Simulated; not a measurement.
# C5H12O: single points with varied inputs

Aim: run C5H12O under a spread of inputs, and see what each costs and gives.

Computed with an electronic-structure code, Gaussian basis. Level: the settings change from run to run.

## Step 1: The molecule

The structure was relaxed beforehand with PBE0-D4 in a triple-zeta def2 set.

SMILES `CCC(C)CO`, 18 atoms, charge 0, spin multiplicity 1.

Atoms are counted from 1 here; the program's logs count them from 0.

Bond lengths: C1–C2 1.519 Å, C1–H7 1.093 Å, C1–H8 1.094 Å, C1–H9 1.092 Å, C2–C3 1.525 Å, C2–H10 1.094 Å, C2–H11 1.098 Å, C3–C4 1.521 Å, C3–C5 1.523 Å, C3–H12 1.102 Å, C4–H13 1.093 Å, C4–H14 1.095 Å, C4–H15 1.091 Å, C5–O6 1.412 Å, C5–H16 1.099 Å, C5–H17 1.095 Å, O6–H18 0.961 Å. Angles: C2–C1–H7 112.2°, C2–C1–H8 111.0°, C2–C1–H9 111.1°, H7–C1–H8 107.6°, H7–C1–H9 107.3°, H8–C1–H9 107.5°, C1–C2–C3 114.3°, C1–C2–H10 109.5°, C1–C2–H11 109.8°, C3–C2–H10 108.3°, C3–C2–H11 108.4°, H10–C2–H11 106.2°, C2–C3–C4 112.6°, C2–C3–C5 111.0°, C2–C3–H12 108.0°, C4–C3–C5 109.6°, C4–C3–H12 108.1°, C5–C3–H12 107.3° and more.

## Step 2: RPBE/aug-cc-pVDZ

Set apart from the defaults: a point charge of 2.00 e beside it, the search for lower states set to off.

Contents of in.yaml:

```yaml
crystal:
  periodic: [false, false, false]
  atoms:
    - {symbol: C, position_ang: [-1.777597, -1.245597, -0.051927]}
    - {symbol: C, position_ang: [-0.287171, -1.023230, 0.140383]}
    - {symbol: C, position_ang: [0.182696, 0.392114, -0.179420]}
    - {symbol: C, position_ang: [-0.350801, 1.422651, 0.804364]}
    - {symbol: C, position_ang: [1.703105, 0.465832, -0.221107]}
    - {symbol: O, position_ang: [2.291972, -0.386512, -1.180470]}
    - {symbol: H, position_ang: [-2.377187, -0.620575, 0.614062]}
    - {symbol: H, position_ang: [-2.078632, -1.017637, -1.078862]}
    - {symbol: H, position_ang: [-2.048384, -2.285015, 0.146731]}
    - {symbol: H, position_ang: [0.270942, -1.720836, -0.490224]}
    - {symbol: H, position_ang: [-0.007469, -1.256328, 1.175749]}
    - {symbol: H, position_ang: [-0.185172, 0.654273, -1.184087]}
    - {symbol: H, position_ang: [-0.007055, 2.429509, 0.552777]}
    - {symbol: H, position_ang: [-0.009589, 1.198080, 1.820085]}
    - {symbol: H, position_ang: [-1.441662, 1.442012, 0.818898]}
    - {symbol: H, position_ang: [2.015492, 1.507770, -0.381129]}
    - {symbol: H, position_ang: [2.111892, 0.151674, 0.744676]}
    - {symbol: H, position_ang: [1.994608, -0.108179, -2.050498]}
basis:
  gaussian: {orbitals: aug-cc-pVDZ, point_charges: [{charge: 2.00, position_ang: [5.798, 0.733, 0.197]}]}
hamiltonian: {xc: {name: RPBE}}
scf: {lower_state_search: off}
```

On the command line:

```bash
> dft run in.yaml --threads 2 --pin off --events-out ev --progress --plain --max-ram 22528MiB --backend cpu
```

Output:

```text
Functional definition: RPBE
  name "RPBE"
  cite "Hammer, Hansen & Nørskov, Phys. Rev. B 59, 7413 (1999) doi:10.1103/PhysRevB.59.7413"
  cite "Perdew, Burke & Ernzerhof, Phys. Rev. Lett. 77, 3865 (1996) doi:10.1103/PhysRevLett.77.3865"
  parameter kappa = 0.804
  parameter beta = 0.06672455060314922
  exchange = rpbe_x(kappa = kappa, mu = beta*pi^2/3)
  correlation = pbe_c(beta = beta)
these checks for a lower state are left out or cut short: stability, starts, cluster_reference, orbital_swaps, neighbouring_geometries, increment
2117 factors; their error is unknown
mean field evaluation 1: about -7406.6547 eV, gradient 9.7e1 eV
mean field evaluation 2: about -7186.1688 eV, gradient 2.6e2 eV
mean field evaluation 4: about -7417.2764 eV, gradient 5.9e1 eV
mean field evaluation 8: about -7425.0015 eV, gradient 3.6e1 eV
mean field evaluation 16: about -7431.7277 eV, gradient 1.3e0 eV
a density is far from that of the atoms, so the factors are made again for it
2502 factors; integrals over basis functions are off by at most 6.9e-4 eV
mean field evaluation 32: about -7431.6716 eV, gradient 3.2e-5 eV
mean field -7431.67155002 eV, -273.1088920952 hartree, gradient 1.6e-6 eV, S^2 0.000000; 0 other end points of the search recorded, 0 dependent functions left out
reference -7431.67165053 eV, -273.1088957892 hartree; 25, 25 occupied and 221, 221 virtual orbitals, 2502 factors
Total energy: -7431.67165053 eV, -273.1088957892 hartree
Checks for a lower state left out: stability, starts, cluster_reference, orbital_swaps, neighbouring_geometries, increment
```

Wall time 17 s (2 threads of AMD EPYC 7R13, shared host); peak memory 0.9 GiB.

## Step 3: PBEsol/aug-pcseg-2

Options: charge +1, multiplicity 2, restricted open-shell orbitals, D3(BJ) with three-body dispersion, high accuracy.

Edit in.yaml of step 2 so:

```diff
@@ -22,4 +22,7 @@
 basis:
-  gaussian: {orbitals: aug-cc-pVDZ, point_charges: [{charge: 2.00, position_ang: [5.798, 0.733, 0.197]}]}
-hamiltonian: {xc: {name: RPBE}}
-scf: {lower_state_search: off}
+  gaussian: {orbitals: aug-pcseg-2}
+total_charge: 1
+magnetization: {spin_polarized: false, initial_magnetization: 1}
+hamiltonian: {xc: {name: PBEsol}, dispersion: d3bjatm}
+accuracy: high
+output: {forces: true}
```

On the command line:

```bash
> dft run in.yaml --threads 2 --pin off --events-out ev --progress --plain --max-ram 22528MiB --backend cuda --devices 0, --max-vram 18GiB
```

Output:

```text
Functional definition: PBEsol
  name "PBEsol"
  cite "Perdew et al., Phys. Rev. Lett. 100, 136406 (2008) doi:10.1103/PhysRevLett.100.136406"
  cite "Perdew, Burke & Ernzerhof, Phys. Rev. Lett. 77, 3865 (1996) doi:10.1103/PhysRevLett.77.3865"
  parent pbesol
  exchange = pbesol_x
  correlation = pbesol_c
8019 factors; integrals over basis functions are off by at most 3.5e-9 eV
mean field evaluation 1: about -7347.8660 eV, gradient 1.2e2 eV
mean field evaluation 2: about -7347.8632 eV, gradient 1.2e2 eV
mean field evaluation 4: about -7368.9279 eV, gradient 6.8e1 eV
mean field evaluation 8: about -7380.8944 eV, gradient 6.4e0 eV
mean field evaluation 16: about -7381.0210 eV, gradient 1.2e-1 eV
mean field evaluation 32: about -7380.3547 eV, gradient 1.1e1 eV
mean field evaluation 64: about -7380.9779 eV, gradient 9.1e-1 eV
mean field evaluation 96: about -7380.2911 eV, gradient 5.0e0 eV
mean field -7381.02137559 eV, -271.2475325168 hartree, gradient 3.0e-8 eV, S^2 0.750000; 10 other end points of the search recorded, 0 dependent functions left out
the calculation of the forces begins
reference -7381.02138385 eV, -271.2475328204 hartree; 25, 24 occupied and 527, 528 virtual orbitals, 8019 factors
Total energy: -7381.16303351 eV, -271.2527383494 hartree
Atom 0 at    -1.777597    -1.245597    -0.051927 Å, force     0.544308     1.385223    -0.399991 eV/Å
Atom 1 at    -0.287171    -1.023230     0.140383 Å, force    -0.146140    -1.202653     0.701336 eV/Å
Atom 2 at     0.182696     0.392114    -0.179420 Å, force    -1.720121     1.781756    -0.647391 eV/Å
Atom 3 at    -0.350801     1.422651     0.804364 Å, force     0.531275    -0.576548    -0.071910 eV/Å
Atom 4 at     1.703105     0.465832    -0.221107 Å, force     1.333658    -2.148406     0.280714 eV/Å
Atom 5 at     2.291972    -0.386512    -1.180470 Å, force    -0.152268     0.520119     1.569026 eV/Å
Atom 6 at    -2.377187    -0.620575     0.614062 Å, force    -0.364423    -0.059023     0.268855 eV/Å
Atom 7 at    -2.078632    -1.017637    -1.078862 Å, force    -0.075673     0.060501    -0.240681 eV/Å
Atom 8 at    -2.048384    -2.285015     0.146731 Å, force     0.114529    -0.608424     0.343396 eV/Å
Atom 9 at     0.270942    -1.720836    -0.490224 Å, force     0.543555    -0.174922    -0.370159 eV/Å
Atom 10 at    -0.007469    -1.256328     1.175749 Å, force     0.061655    -0.220123     0.244590 eV/Å
Atom 11 at    -0.185172     0.654273    -1.184087 Å, force    -0.062465     0.117855    -0.255905 eV/Å
Atom 12 at    -0.007055     2.429509     0.552777 Å, force    -0.080769     0.370141    -0.125092 eV/Å
Atom 13 at    -0.009589     1.198080     1.820085 Å, force     0.071483    -0.063608     0.255105 eV/Å
Atom 14 at    -1.441662     1.442012     0.818898 Å, force    -0.323853     0.109967    -0.121961 eV/Å
Atom 15 at     2.015492     1.507770    -0.381129 Å, force    -0.208121     0.566956    -0.437626 eV/Å
Atom 16 at     2.111892     0.151674     0.744676 Å, force     0.203282    -0.098419     0.207148 eV/Å
Atom 17 at     1.994608    -0.108179    -2.050498 Å, force    -0.269911     0.239608    -1.199454 eV/Å
Dipole moment:     0.127819     0.227660    -0.256970 e Å
```

It took 40 s on 1 × H100 (card shared with other runs) with 2 threads of AMD EPYC 7R13, shared host; peak host memory 2.1 GiB.

Largest force 2.560 eV/Å.

## Step 4: revPBE0/aug-pcseg-2

Set apart from the defaults: unrestricted orbitals, D4 dispersion, the search for lower states set to off.

Edit in.yaml of step 3 so:

```diff
@@ -23,6 +23,5 @@
   gaussian: {orbitals: aug-pcseg-2}
-total_charge: 1
-magnetization: {spin_polarized: false, initial_magnetization: 1}
-hamiltonian: {xc: {name: PBEsol}, dispersion: d3bjatm}
-accuracy: high
+magnetization: {spin_polarized: true, initial_magnetization: 0}
+hamiltonian: {xc: {name: revPBE0}, dispersion: d4}
+scf: {lower_state_search: off}
 output: {forces: true}
```

Same command.

Output:

```text
Functional definition: revPBE0
  name "revPBE0"
  cite "Zhang & Yang, Phys. Rev. Lett. 80, 890 (1998) doi:10.1103/PhysRevLett.80.890"
  cite "Adamo & Barone, J. Chem. Phys. 110, 6158 (1999) doi:10.1063/1.478522"
  cite "Perdew, Burke & Ernzerhof, Phys. Rev. Lett. 77, 3865 (1996) doi:10.1103/PhysRevLett.77.3865"
  parameter a = 0.25
  parameter kappa = 1.245
  parameter beta = 0.06672455060314922
  exchange = (1 - a)*pbe_x(kappa = kappa, mu = beta*pi^2/3) + a*exact_x
  correlation = pbe_c(beta = beta)
these checks for a lower state are left out or cut short: stability, starts, cluster_reference, orbital_swaps, neighbouring_geometries, increment
1951 factors; their error is unknown
mean field evaluation 1: about -7412.3863 eV, gradient 5.8e1 eV
mean field evaluation 2: about -7402.3447 eV, gradient 7.3e1 eV
mean field evaluation 4: about -7427.7296 eV, gradient 3.7e0 eV
mean field evaluation 8: about -7427.7848 eV, gradient 5.4e-2 eV
mean field evaluation 16: about -7427.7528 eV, gradient 3.1e-4 eV
mean field -7427.75282639 eV, -272.9648816582 hartree, gradient 2.4e-6 eV, S^2 0.000000; 0 other end points of the search recorded, 0 dependent functions left out
the calculation of the forces begins
reference -7427.75289905 eV, -272.9648843283 hartree; 25, 25 occupied and 527, 527 virtual orbitals, 1951 factors
Total energy: -7428.55244965 eV, -272.9942672710 hartree
Atom 0 at    -1.777597    -1.245597    -0.051927 Å, force    -0.118729    -0.007835    -0.011708 eV/Å
Atom 1 at    -0.287171    -1.023230     0.140383 Å, force     0.095821    -0.097782     0.043974 eV/Å
Atom 2 at     0.182696     0.392114    -0.179420 Å, force    -0.060868     0.020666    -0.115006 eV/Å
Atom 3 at    -0.350801     1.422651     0.804364 Å, force    -0.051441     0.082065     0.086732 eV/Å
Atom 4 at     1.703105     0.465832    -0.221107 Å, force     0.060203     0.113312     0.135825 eV/Å
Atom 5 at     2.291972    -0.386512    -1.180470 Å, force     0.024822    -0.029415    -0.234416 eV/Å
Atom 6 at    -2.377187    -0.620575     0.614062 Å, force     0.010365    -0.017721    -0.016696 eV/Å
Atom 7 at    -2.078632    -1.017637    -1.078862 Å, force     0.001646    -0.002884     0.018265 eV/Å
Atom 8 at    -2.048384    -2.285015     0.146731 Å, force     0.001501     0.011223    -0.002977 eV/Å
Atom 9 at     0.270942    -1.720836    -0.490224 Å, force    -0.029952     0.009269     0.029477 eV/Å
Atom 10 at    -0.007469    -1.256328     1.175749 Å, force    -0.005025     0.000587    -0.029018 eV/Å
Atom 11 at    -0.185172     0.654273    -1.184087 Å, force     0.010103    -0.005047     0.027957 eV/Å
Atom 12 at    -0.007055     2.429509     0.552777 Å, force    -0.006555    -0.017943     0.005243 eV/Å
Atom 13 at    -0.009589     1.198080     1.820085 Å, force    -0.011548     0.007149    -0.021284 eV/Å
Atom 14 at    -1.441662     1.442012     0.818898 Å, force     0.029709     0.002045    -0.000207 eV/Å
Atom 15 at     2.015492     1.507770    -0.381129 Å, force     0.002892    -0.035932     0.003878 eV/Å
Atom 16 at     2.111892     0.151674     0.744676 Å, force    -0.008469     0.015744    -0.024059 eV/Å
Atom 17 at     1.994608    -0.108179    -2.050498 Å, force     0.055526    -0.047501     0.104018 eV/Å
Dipole moment:    -0.222845     0.222700    -0.072792 e Å
Checks for a lower state left out: stability, starts, cluster_reference, orbital_swaps, neighbouring_geometries, increment
```

It took 7.5 s on 1 × H100 (card shared with other runs) with 2 threads of AMD EPYC 7R13, shared host; peak host memory 1.3 GiB.

Largest force 0.238 eV/Å, dipole 1.55 D, ⟨S²⟩ 0.000.

## Step 5: PBE0-DH/6-31++G**

Options: high accuracy, the search for lower states set to off.

Edit in.yaml of step 4 so:

```diff
@@ -22,6 +22,5 @@
 basis:
-  gaussian: {orbitals: aug-pcseg-2}
-magnetization: {spin_polarized: true, initial_magnetization: 0}
-hamiltonian: {xc: {name: revPBE0}, dispersion: d4}
+  gaussian: {orbitals: "6-31++G**"}
+hamiltonian: {xc: {name: PBE0-DH}}
+accuracy: high
 scf: {lower_state_search: off}
-output: {forces: true}
```

On the command line:

```bash
> dft run in.yaml --threads 2 --pin off --events-out ev --progress --plain --max-ram 22528MiB --backend cpu
```

Output:

```text
Functional definition: PBE0-DH
  name "PBE0-DH"
  cite "Brémond & Adamo, J. Chem. Phys. 135, 024106 (2011) doi:10.1063/1.3604569"
  cite "Perdew, Burke & Ernzerhof, Phys. Rev. Lett. 77, 3865 (1996) doi:10.1103/PhysRevLett.77.3865"
  parameter a = 1/2
  parameter c = 1/8
  exchange = (1 - a)*pbe_x + a*exact_x
  correlation = (1 - c)*pbe_c + c*(mp2_os + mp2_ss)
these checks for a lower state are left out or cut short: stability, starts, cluster_reference, orbital_swaps, neighbouring_geometries, increment
4217 factors; integrals over basis functions are off by at most 9.7e-9 eV
mean field evaluation 1: about -7404.6524 eV, gradient 6.8e1 eV
mean field evaluation 2: about -7405.1336 eV, gradient 6.8e1 eV
mean field evaluation 4: about -7415.6304 eV, gradient 4.8e0 eV
mean field evaluation 8: about -7415.7002 eV, gradient 5.7e-1 eV
mean field evaluation 16: about -7415.7008 eV, gradient 1.1e-4 eV
mean field -7415.70078576 eV, -272.5219773342 hartree, gradient 5.2e-8 eV, S^2 0.000000; 0 other end points of the search recorded, 0 dependent functions left out
6 core orbitals not correlated: weight in the atoms' cores, before any rotation towards them, 1.000 or more for the frozen orbitals, at most 0.000 for the correlated occupied ones
reference -7415.70079040 eV, -272.5219775046 hartree; 19, 19 occupied and 161, 161 virtual orbitals, 4217 factors
second order -30.89649722 eV of doubles, -0.00000000 eV of singles
Total energy: -7419.56285255 eV, -272.6639056709 hartree
Checks for a lower state left out: stability, starts, cluster_reference, orbital_swaps, neighbouring_geometries, increment
```

Wall time 16 s (2 threads of AMD EPYC 7R13, shared host); peak memory 1.1 GiB.

## Step 6: B2GP-PLYP/cc-pVTZ-DK

Options: atoms shaken by 0.15 Å, high accuracy.

Contents of in.yaml:

```yaml
crystal:
  periodic: [false, false, false]
  atoms:
    - {symbol: C, position_ang: [-1.771448, -1.405628, 0.106154]}
    - {symbol: C, position_ang: [-0.331240, -0.923569, -0.010034]}
    - {symbol: C, position_ang: [0.091558, 0.257768, 0.085585]}
    - {symbol: C, position_ang: [-0.254129, 1.700020, 0.555203]}
    - {symbol: C, position_ang: [1.839383, 0.410474, -0.214025]}
    - {symbol: O, position_ang: [2.606002, -0.549680, -1.246640]}
    - {symbol: H, position_ang: [-2.384066, -0.736435, 0.493365]}
    - {symbol: H, position_ang: [-2.030760, -0.928653, -1.121553]}
    - {symbol: H, position_ang: [-1.914609, -2.281155, 0.143622]}
    - {symbol: H, position_ang: [0.085146, -1.523076, -0.127157]}
    - {symbol: H, position_ang: [0.054057, -1.147403, 1.080723]}
    - {symbol: H, position_ang: [0.005450, 0.543988, -1.023806]}
    - {symbol: H, position_ang: [-0.055898, 2.316704, 0.439585]}
    - {symbol: H, position_ang: [-0.172679, 1.187104, 2.115677]}
    - {symbol: H, position_ang: [-1.637058, 1.388274, 0.730110]}
    - {symbol: H, position_ang: [2.258662, 1.440887, -0.423500]}
    - {symbol: H, position_ang: [2.123693, 0.163907, 0.643298]}
    - {symbol: H, position_ang: [2.086657, -0.501984, -1.840381]}
basis:
  gaussian: {orbitals: cc-pVTZ-DK}
hamiltonian: {xc: {name: B2GP-PLYP}}
accuracy: high
output: {forces: true}
```

On the command line:

```bash
> dft run in.yaml --threads 2 --pin off --events-out ev --progress --plain --max-ram 22528MiB --backend cuda --devices 0, --max-vram 18GiB
```

Output:

```text
Functional definition: B2GP-PLYP
  name "B2GP-PLYP"
  cite "Karton, Tarnopolsky, Lamère, Schatz & Martin, J. Phys. Chem. A 112, 12868 (2008) doi:10.1021/jp801805p"
  cite "Becke, Phys. Rev. A 38, 3098 (1988) doi:10.1103/PhysRevA.38.3098"
  cite "Lee, Yang & Parr, Phys. Rev. B 37, 785 (1988) doi:10.1103/PhysRevB.37.785"
  parameter a = 0.65
  parameter c = 0.36
  exchange = (1 - a)*b88_x + a*exact_x
  correlation = (1 - c)*lyp_c + c*(mp2_os + mp2_ss)
6361 factors; integrals over basis functions are off by at most 2.3e-8 eV
mean field evaluation 1: about -7376.1821 eV, gradient 6.7e1 eV
mean field evaluation 2: about -7376.4291 eV, gradient 6.7e1 eV
mean field evaluation 4: about -7386.5130 eV, gradient 6.0e0 eV
mean field evaluation 8: about -7386.6174 eV, gradient 4.9e-1 eV
mean field evaluation 16: about -7386.6182 eV, gradient 8.5e-4 eV
mean field -7386.61819140 eV, -271.4532117045 hartree, gradient 3.5e-8 eV, S^2 0.000000; 0 other end points of the search recorded, 0 dependent functions left out
6 core orbitals not correlated: weight in the atoms' cores, before any rotation towards them, 1.000 or more for the frozen orbitals, at most 0.000 for the correlated occupied ones
reference -7386.61821519 eV, -271.4532125786 hartree; 19, 19 occupied and 323, 323 virtual orbitals, 6361 factors
second order -36.76799961 eV of doubles, -0.00000000 eV of singles
the calculation of the forces begins
Total energy: -7399.85469505 eV, -271.9396442415 hartree
Relativity: scalar
Atom 0 at    -1.771448    -1.405628     0.106154 Å, force     3.888518    13.110474    -8.252529 eV/Å
Atom 1 at    -0.331240    -0.923569    -0.010034 Å, force   -23.446258    15.226574    15.158154 eV/Å
Atom 2 at     0.091558     0.257768     0.085585 Å, force     8.546357    16.400595    -9.530387 eV/Å
Atom 3 at    -0.254129     1.700020     0.555203 Å, force   -25.104813   -65.526205    17.895541 eV/Å
Atom 4 at     1.839383     0.410474    -0.214025 Å, force    -1.593494     0.622453    -6.483467 eV/Å
Atom 5 at     2.606002    -0.549680    -1.246640 Å, force     7.982860     1.146317    14.985586 eV/Å
Atom 6 at    -2.384066    -0.736435     0.493365 Å, force    -2.691496     2.248617     2.902972 eV/Å
Atom 7 at    -2.030760    -0.928653    -1.121553 Å, force    -0.098146    -2.088152     2.646627 eV/Å
Atom 8 at    -1.914609    -2.281155     0.143622 Å, force    -1.939619   -11.871539     0.722358 eV/Å
Atom 9 at     0.085146    -1.523076    -0.127157 Å, force    21.062333   -28.253024    -9.272474 eV/Å
Atom 10 at     0.054057    -1.147403     1.080723 Å, force    -0.892508    -0.684579     1.032865 eV/Å
Atom 11 at     0.005450     0.543988    -1.023806 Å, force    -0.575275     0.756509    -0.430875 eV/Å
Atom 12 at    -0.055898     2.316704     0.439585 Å, force    19.188641    57.394261   -11.460532 eV/Å
Atom 13 at    -0.172679     1.187104     2.115677 Å, force     0.166829     2.083383    -3.091261 eV/Å
Atom 14 at    -1.637058     1.388274     0.730110 Å, force     4.095783     2.192850    -0.814696 eV/Å
Atom 15 at     2.258662     1.440887    -0.423500 Å, force    -1.356127    -1.043719    -0.043983 eV/Å
Atom 16 at     2.123693     0.163907     0.643298 Å, force     3.289487    -2.396276     7.062074 eV/Å
Atom 17 at     2.086657    -0.501984    -1.840381 Å, force   -10.523072     0.681460   -13.025973 eV/Å
Dipole moment:    -0.382876     0.095100    -0.045506 e Å
```

It took 23 s on 1 × H100 (card shared with other runs) with 2 threads of AMD EPYC 7R13, shared host; peak host memory 4.4 GiB.

Largest force 72.417 eV/Å, dipole 1.91 D.

## Step 7: B3LYP5/def2-TZVP

This run has charge +1, multiplicity 2, restricted open-shell orbitals, finite nuclei.

Contents of in.yaml:

```yaml
crystal:
  periodic: [false, false, false]
  atoms:
    - {symbol: C, position_ang: [-1.777597, -1.245597, -0.051927]}
    - {symbol: C, position_ang: [-0.287171, -1.023230, 0.140383]}
    - {symbol: C, position_ang: [0.182696, 0.392114, -0.179420]}
    - {symbol: C, position_ang: [-0.350801, 1.422651, 0.804364]}
    - {symbol: C, position_ang: [1.703105, 0.465832, -0.221107]}
    - {symbol: O, position_ang: [2.291972, -0.386512, -1.180470]}
    - {symbol: H, position_ang: [-2.377187, -0.620575, 0.614062]}
    - {symbol: H, position_ang: [-2.078632, -1.017637, -1.078862]}
    - {symbol: H, position_ang: [-2.048384, -2.285015, 0.146731]}
    - {symbol: H, position_ang: [0.270942, -1.720836, -0.490224]}
    - {symbol: H, position_ang: [-0.007469, -1.256328, 1.175749]}
    - {symbol: H, position_ang: [-0.185172, 0.654273, -1.184087]}
    - {symbol: H, position_ang: [-0.007055, 2.429509, 0.552777]}
    - {symbol: H, position_ang: [-0.009589, 1.198080, 1.820085]}
    - {symbol: H, position_ang: [-1.441662, 1.442012, 0.818898]}
    - {symbol: H, position_ang: [2.015492, 1.507770, -0.381129]}
    - {symbol: H, position_ang: [2.111892, 0.151674, 0.744676]}
    - {symbol: H, position_ang: [1.994608, -0.108179, -2.050498]}
basis:
  gaussian: {orbitals: def2-TZVP, nuclear_model: gaussian}
total_charge: 1
magnetization: {spin_polarized: false, initial_magnetization: 1}
hamiltonian: {xc: {name: B3LYP5}}
```

On the command line:

```bash
> dft run in.yaml --threads 2 --pin off --events-out ev --progress --plain --max-ram 22528MiB --backend cpu
```

Output:

```text
Functional definition: B3LYP5
  name "B3LYP5"
  cite "Stephens, Devlin, Chabalowski & Frisch, J. Phys. Chem. 98, 11623 (1994) doi:10.1021/j100096a001"
  cite "Becke, Phys. Rev. A 38, 3098 (1988) doi:10.1103/PhysRevA.38.3098"
  cite "Lee, Yang & Parr, Phys. Rev. B 37, 785 (1988) doi:10.1103/PhysRevB.37.785"
  cite "Vosko, Wilk & Nusair, Can. J. Phys. 58, 1200 (1980) doi:10.1139/p80-159"
  parameter a0 = 0.2
  parameter ax = 0.72
  parameter ac = 0.81
  exchange = (1 - a0 - ax)*slater_x + ax*b88_x + a0*exact_x
  correlation = (1 - ac)*vwn5_c + ac*lyp_c
1579 factors; their error is unknown
mean field evaluation 1: about -7394.5037 eV, gradient 9.6e1 eV
mean field evaluation 2: about -7364.3898 eV, gradient 1.3e2 eV
mean field evaluation 4: about -7412.6239 eV, gradient 3.7e1 eV
mean field evaluation 8: about -7416.4245 eV, gradient 1.0e0 eV
mean field evaluation 16: about -7416.3906 eV, gradient 4.3e-2 eV
mean field evaluation 32: about -7416.3906 eV, gradient 9.7e-4 eV
mean field evaluation 64: about -7394.1256 eV, gradient 9.5e1 eV
mean field -7416.39055349 eV, -272.5473258307 hartree, gradient 1.9e-5 eV, S^2 0.750000; 10 other end points of the search recorded, 0 dependent functions left out
reference -7416.39082975 eV, -272.5473359830 hartree; 25, 24 occupied and 233, 234 virtual orbitals, 1579 factors
Total energy: -7416.39082975 eV, -272.5473359830 hartree
```

Wall time 33 s (2 threads of AMD EPYC 7R13, shared host); peak memory 1.1 GiB.

(Part 1 of 2 ends here.)
